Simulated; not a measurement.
# CH₃Mg (doublet): relaxing a cheap start

Where does this start of CH₃Mg (doublet) end when it is relaxed?

Computed with an electronic-structure code, Gaussian basis. Level: UKS PBE0/def2-SVP.

### Step 1. The system as given

5 atoms, charge 0, spin multiplicity 2.

Atoms are counted from 1 here; the program's logs count them from 0.

Bond lengths: Mg1–C2 2.219 Å, C2–H3 1.050 Å, C2–H4 1.147 Å, C2–H5 1.091 Å. Angles: Mg1–C2–H3 108.6°, Mg1–C2–H4 103.1°, Mg1–C2–H5 108.3°, H3–C2–H4 112.0°, H3–C2–H5 114.6°, H4–C2–H5 109.5°.

The start is a generated structure. Sticks and bond lists go by distance. 

### Step 2. Relaxation

File in.yaml:

```yaml
crystal:
  periodic: [false, false, false]
  atoms:
    - {symbol: Mg, position_ang: [0.454800, -0.673500, -0.204800]}
    - {symbol: C, position_ang: [1.835500, -1.588100, -1.682300]}
    - {symbol: H, position_ang: [2.424400, -0.828100, -2.104800]}
    - {symbol: H, position_ang: [1.123100, -2.055300, -2.449600]}
    - {symbol: H, position_ang: [2.400100, -2.376000, -1.181800]}
basis:
  gaussian: {orbitals: def2-SVP}
magnetization: {spin_polarized: true, initial_magnetization: 1}
hamiltonian: {xc: pbe0}
relax: {f_tol: 0.01, max_steps: 150}
```

Launch:

```console
$ dft run in.yaml --threads 1 --pin off --events-out ev --progress --plain --max-ram 24576MiB --backend cuda --devices 0, --max-vram 18GiB
```

What it wrote:

```text
Functional definition: PBE0
  name "PBE0"
  cite "Adamo & Barone, J. Chem. Phys. 110, 6158 (1999) doi:10.1063/1.478522"
  cite "Perdew, Burke & Ernzerhof, Phys. Rev. Lett. 77, 3865 (1996) doi:10.1103/PhysRevLett.77.3865"
  parent pbe
  parameter a = 0.25
  parameter kappa = 0.804
  parameter beta = 0.06672455060314922
  exchange = (1 - a)*pbe_x(kappa = kappa, mu = beta*pi^2/3) + a*exact_x
  correlation = pbe_c(beta = beta)
480 factors; integrals over basis functions are off by at most 2.3e-4 eV
mean field evaluation 1: about -6515.2077 eV, gradient 3.4e1 eV
mean field evaluation 2: about -6500.4711 eV, gradient 5.1e1 eV
mean field evaluation 4: about -6522.0580 eV, gradient 1.0e0 eV
mean field evaluation 8: about -6522.0993 eV, gradient 2.1e-2 eV
mean field evaluation 16: about -6522.0993 eV, gradient 1.9e-5 eV
mean field -6522.09927622 eV, -239.6827275636 hartree, gradient 1.9e-5 eV, S^2 0.756486; 0 other end points of the search recorded, 0 dependent functions left out
the calculation of the forces begins
reference -6522.09931038 eV, -239.6827288188 hartree; 11, 10 occupied and 36, 37 virtual orbitals, 480 factors
relax step   1: F+E_penalty+E_count = -6522.09927622 eV  Δ(F+E_penalty+E_count) = +0.000e0 eV  max|allowed force component| = 2.840e0 eV/Å  Δτ_max = 0.0000 Å  (28 SCF iters, accepted)
these checks for a lower state are left out or cut short: starts, cluster_reference, orbital_swaps, neighbouring_geometries, increment
480 factors; integrals over basis functions are off by at most 2.4e-4 eV
mean field -6522.21513070 eV, -239.6869851371 hartree, gradient 7.6e-5 eV, S^2 0.754755; 0 other end points of the search recorded, 0 dependent functions left out
the calculation of the forces begins
reference -6522.21516519 eV, -239.6869864043 hartree; 11, 10 occupied and 36, 37 virtual orbitals, 480 factors
relax step   2: F+E_penalty+E_count = -6522.21513070 eV  Δ(F+E_penalty+E_count) = -1.159e-1 eV  max|allowed force component| = 9.897e-1 eV/Å  Δτ_max = 0.0483 Å  (32 SCF iters, accepted)
these checks for a lower state are left out or cut short: starts, cluster_reference, orbital_swaps, neighbouring_geometries, increment
480 factors; integrals over basis functions are off by at most 2.5e-4 eV
mean field -6522.23146890 eV, -239.6875855549 hartree, gradient 8.0e-5 eV, S^2 0.754021; 0 other end points of the search recorded, 0 dependent functions left out
the calculation of the forces begins
reference -6522.23150356 eV, -239.6875868286 hartree; 11, 10 occupied and 36, 37 virtual orbitals, 480 factors
relax step   3: F+E_penalty+E_count = -6522.23146890 eV  Δ(F+E_penalty+E_count) = -1.634e-2 eV  max|allowed force component| = 1.625e-2 eV/Å  Δτ_max = 0.0302 Å  (32 SCF iters, accepted)
these checks for a lower state are left out or cut short: starts, cluster_reference, orbital_swaps, neighbouring_geometries, increment
480 factors; integrals over basis functions are off by at most 2.5e-4 eV
mean field evaluation 32: about -6522.2031 eV, gradient 1.6e-1 eV
mean field -6522.23150225 eV, -239.6875867805 hartree, gradient 8.0e-5 eV, S^2 0.753999; 0 other end points of the search recorded, 0 dependent functions left out
the calculation of the forces begins
reference -6522.23153690 eV, -239.6875880537 hartree; 11, 10 occupied and 36, 37 virtual orbitals, 480 factors
relax step   4: F+E_penalty+E_count = -6522.23150225 eV  Δ(F+E_penalty+E_count) = -3.335e-5 eV  max|allowed force component| = 4.465e-3 eV/Å  Δτ_max = 0.0016 Å  (22 SCF iters, accepted)
480 factors; integrals over basis functions are off by at most 2.5e-4 eV
mean field -6522.23150225 eV, -239.6875867805 hartree, gradient 8.0e-5 eV, S^2 0.753999; 1 other end points of the search recorded, 0 dependent functions left out
the calculation of the forces begins
reference -6522.23153690 eV, -239.6875880537 hartree; 11, 10 occupied and 36, 37 virtual orbitals, 480 factors
Total energy: -6522.23153690 eV, -239.6875880537 hartree
Atom 0 at     0.484860    -0.680292    -0.207952 Å, force     0.002409    -0.001750    -0.002911 eV/Å
Atom 1 at     1.761936    -1.585326    -1.654325 Å, force     0.000642     0.003291     0.004465 eV/Å
Atom 2 at     2.427975    -0.835031    -2.113443 Å, force     0.000631     0.003202    -0.000516 eV/Å
Atom 3 at     1.171776    -2.057200    -2.458158 Å, force    -0.004463    -0.002271    -0.003628 eV/Å
Atom 4 at     2.391352    -2.363150    -1.189423 Å, force     0.000782    -0.002473     0.002590 eV/Å
Dipole moment:    -0.081523     0.057782     0.092349 e Å
```

Run time: 9.5 s. Hardware: 1 × NVIDIA H100 80GB HBM3 with 1 thread of AMD EPYC 7R13 (Zen 3), shared host; peak host memory 3.6 GiB.

The steps of the relaxation:

```csv
step,energy from step 1 (eV),largest force component (eV/Å)
1,0.0000,2.8397
2,-0.1159,0.9897
3,-0.1322,0.0163
4,-0.1322,0.0045
```

Distances of close pairs at the start and the end, largest changes first:

```csv
bond,before (Å),after (Å),change (Å)
Mg1–C2,2.219,2.131,-0.088
C2–H3,1.050,1.103,+0.053
C2–H4,1.147,1.103,-0.043
C2–H5,1.091,1.103,+0.012
```

Mulliken charges at the end point, from the report:

```csv
atom,value (e)
Mg1,0.31
C2,-0.52
H3,0.07
H4,0.07
H5,0.07
```

At the end: Bond lengths: Mg1–C2 2.131 Å, C2–H3 1.103 Å, C2–H4 1.103 Å, C2–H5 1.103 Å. Angles: Mg1–C2–H3 110.8°, Mg1–C2–H4 110.8°, Mg1–C2–H5 110.8°, H3–C2–H4 108.1°, H3–C2–H5 108.1°, H4–C2–H5 108.1°.

### Step 3. Results

| quantity | value |
| --- | --- |
| steps | 4 |
| energy gained | 0.132 eV |
| shift from the start (rms) | 0.045 Å |
| total energy | -6522.2315 eV |
| dipole moment | 0.65 D |
| ⟨S²⟩ | 0.754 |

In words: The bonds of the start are those of the end. Mg1–C2 went from 2.219 to 2.131 Å. No vibrations were run, so this is a stationary point, not a proven minimum, and this spin need not be the ground state's.
